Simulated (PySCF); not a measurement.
**HF: a look at the electrons**

Aim: take HF and analyse its density (charges, bond critical points, surface potential), see where an electron leaves and enters and measure its response to a uniform field.

Method: levels as typed in each script, gas phase, geometry from GFN2-xTB; program: PySCF 2.14.0.

## Step 1: The system as given

SMILES `F`, 2 atoms, charge 0, spin multiplicity 1.

Bond lengths: F1–H2 0.932 Å.

Coordinates:

```xyz
2

F     0.0932    0.0000    0.0000
H    -0.8392    0.0000    0.0000
```

## Step 2: Density, bond paths and surface potential (PBE0/def2-tzvp)

input.py

```python
import numpy as np
from pyscf import gto, scf, dft
from pyscf.scf import atom_ks, atom_hf
from scipy.linalg import block_diag

def solve(mol, dm0=None, hcore=None):
    mf = (dft.UKS if mol.spin else dft.RKS)(mol, xc='pbe0')
    mf.grids.level = 3
    mf = mf.density_fit(auxbasis='def2-universal-jkfit')
    mf.conv_tol, mf.max_cycle = 1e-8, 80
    if hcore is not None:
        mf.get_hcore = lambda *args: hcore
    mf.kernel(dm0)
    if not mf.converged:
        mf = mf.newton().run(mf.mo_coeff, mf.mo_occ, max_cycle=30)
    assert mf.converged, 'SCF not converged'
    return mf

mol = gto.M(atom='''
F      0.09324     0.00000     0.00000
H     -0.83919     0.00000     0.00000
''', basis='def2-tzvp', charge=0, spin=0, verbose=4)
mf = solve(mol)
mf.analyze()
# spherically averaged free atoms, for the promolecule
atm = atom_ks.get_atm_nrks(mol, xc='pbe0')
pro = block_diag(*[(atm[a[0]][2] * atm[a[0]][3]) @ atm[a[0]][2].T for a in mol._atom])
np.savez('result.npz', e=mf.e_tot, c=mf.mo_coeff, occ=mf.mo_occ, eps=mf.mo_energy, pro=pro, dip=mf.dip_moment(verbose=0), s2=mf.spin_square()[0])
```

Command:

```
> OMP_NUM_THREADS=1 python input.py
```

## Step 4: Removing and adding an electron (PBE0/def2-tzvp)

Edit input.py of step 2 so:

```diff
@@ -23,3 +23,12 @@
 mf = solve(mol)
-mf.analyze()
+out = dict(e0=mf.e_tot, dm0=mf.make_rdm1(), c=mf.mo_coeff, occ=mf.mo_occ, eps=mf.mo_energy)
+for name, dq, spin in [('cation', 1, 1)]:
+    ion = mol.copy().set(charge=mol.charge + dq, spin=spin).build()
+    mi = solve(ion)
+    if spin and dq > 0 and mol.nao < 130:
+        c, _, stable, _ = mi.stability(return_status=True)
+        if not stable:
+            mi = solve(ion, mi.make_rdm1(c, mi.mo_occ))
+    print(name, 'vertical energy change / eV', (mi.e_tot - mf.e_tot) * 27.211386)
+    out.update({'e_' + name: mi.e_tot, 'dm_' + name: mi.make_rdm1(), 's2_' + name: mi.spin_square()[0], 'eps_' + name: mi.mo_energy, 'occ_' + name: mi.mo_occ})
 # spherically averaged free atoms, for the promolecule
@@ -27,2 +36,2 @@
 pro = block_diag(*[(atm[a[0]][2] * atm[a[0]][3]) @ atm[a[0]][2].T for a in mol._atom])
-np.savez('result.npz', e=mf.e_tot, c=mf.mo_coeff, occ=mf.mo_occ, eps=mf.mo_energy, pro=pro, dip=mf.dip_moment(verbose=0), s2=mf.spin_square()[0])
+np.savez('result.npz', pro=pro, **out)
```

## Step 5: Response to an electric field (PBE0/def2-tzvp)

input.py

```python
import numpy as np
from pyscf import gto, scf, dft
from pyscf.scf import atom_ks, atom_hf
from scipy.linalg import block_diag

def solve(mol, dm0=None, hcore=None):
    mf = (dft.UKS if mol.spin else dft.RKS)(mol, xc='pbe0')
    mf.grids.level = 3
    mf = mf.density_fit(auxbasis='def2-universal-jkfit')
    mf.conv_tol, mf.max_cycle = 1e-8, 80
    if hcore is not None:
        mf.get_hcore = lambda *args: hcore
    mf.kernel(dm0)
    if not mf.converged:
        mf = mf.newton().run(mf.mo_coeff, mf.mo_occ, max_cycle=30)
    assert mf.converged, 'SCF not converged'
    return mf

mol = gto.M(atom='''
F      0.09324     0.00000     0.00000
H     -0.83919     0.00000     0.00000
''', basis='def2-tzvp', charge=0, spin=0, verbose=4)
field = np.array([0.004, 0.0, 0.0])  # atomic units
mol.set_common_orig(mol.atom_charges() @ mol.atom_coords() / mol.atom_charges().sum())
mf = solve(mol)
out = dict(dm0=mf.make_rdm1(), d0=mf.dip_moment(unit='AU'), e0=mf.e_tot)
for name, sign in (('p', 1), ('m', -1)):
    h = mf.get_hcore() + sign * np.einsum('x,xij->ij', field, mol.intor('int1e_r'))
    mi = solve(mol, mf.make_rdm1(), h)
    out.update({'dm' + name: mi.make_rdm1(), 'd' + name: mi.dip_moment(unit='AU'), 'e' + name: mi.e_tot})
# spherically averaged free atoms, for the promolecule
atm = atom_ks.get_atm_nrks(mol, xc='pbe0')
pro = block_diag(*[(atm[a[0]][2] * atm[a[0]][3]) @ atm[a[0]][2].T for a in mol._atom])
np.savez('result.npz', pro=pro, **out)
```

(Steps that only read results are left out.)

**Question.** What will these runs give? Wanted: dipole moment; HOMO, LUMO; polarisability along the field.

**Answer**, as computed:

| quantity | value |
| --- | --- |
| dipole moment (PBE0/def2-tzvp) | 1.95 D |
| HOMO, LUMO (PBE0/def2-tzvp) | -11.61, 0.75 eV |
| polarisability along the field (PBE0/def2-tzvp) | 5.1 bohr³ |

In words: At PBE0/def2-tzvp: The highest Hirshfeld charge is on H2 (+0.23 e), the lowest on F1 (−0.23 e). Measured dipole moment of FH: 1.82653 D (Liu, Meijer, Perez-Rios, Phys. Chem. Chem. Phys. 22 (2020) 24191). This calculation gives 1.95 D (+0.12 D). 3 values of this kind are on record (1.819 to 1.827 D); this one was drawn at random among those near their median. The geometry is from GFN2-xTB, and vibration is left out. All values hold at the given geometry, in the gas phase.

**Sources of the measured values.**

From Liu, Meijer, Perez-Rios, Phys. Chem. Chem. Phys. 22 (2020) 24191, for the gas of FH: dipole moment 1.82653 D.

Timing: 3 timed runs behind this (inputs of 2 atoms) needed 1.3 to 3.5 s of wall time each, on one thread of Intel Xeon 6975P-C (Granite Rapids). The hosts were shared, so the times are rough.
